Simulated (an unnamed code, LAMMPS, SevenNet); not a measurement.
## Ladder of methods for the elastic constant C12 of bcc Fe

Reference value: 138 GPa (measured, 4 K, no zero-point or thermal correction, sources range from 134 to 138; as tabulated in Sha and Cohen (2006), arXiv:cond-mat/0612308).

| level (code) | value (GPa) | cell (Å³/atom) |
|---|---|---|
| MEAM library.meam-Fe (LAMMPS) | 135 | 11.77 |
| SevenNet-l3i5 (SevenNet) | … | 11.48 |
| LDA (unnamed code) | 197 | 10.40 |
| PBE (unnamed code) | 147 | 11.34 |
| PBEsol (unnamed code) | 177 | 10.83 |

Question: Complete the blanks.

Answer: 
- SevenNet-l3i5 (SevenNet), value (GPa): 85.9

Differences against the reference: MEAM library.meam-Fe -2.2 %, SevenNet-l3i5 -38 %, LDA +43 %, PBE +6.5 %, PBEsol +28 %.

Leaving aside MEAM library.meam-Fe, which can be fitted to such values or carry a doubt: The best agreement in this table is that of PBE (+6.5 %). LDA (+43 %) lies farthest from it. Of these only PBE lands within 20 %. LDA overbinds iron: its relaxed cell is the smallest in the table, and a compressed lattice is stiffer.

The reference has no zero-point or thermal correction, while the calculations are for a static lattice, so the differences are not the levels' errors alone. Spin-polarised runs: LDA (parallel moments), PBE (parallel moments), PBEsol (parallel moments). Each level is taken at its own relaxed cell. The unnamed code's density-functional and Hartree–Fock values are scalar-relativistic unless marked +SOC, with PAW data made under PBE.

Empirical potentials (MEAM library.meam-Fe) are fitted to chosen data, which need not cover the solid at hand: agreement can be built in, and what lay outside the fit can be far off. Machine-learned potentials (SevenNet-l3i5) are trained on DFT data, which may include these solids.

Differences are worked out from the printed values.

The unnamed code is an electronic-structure program.
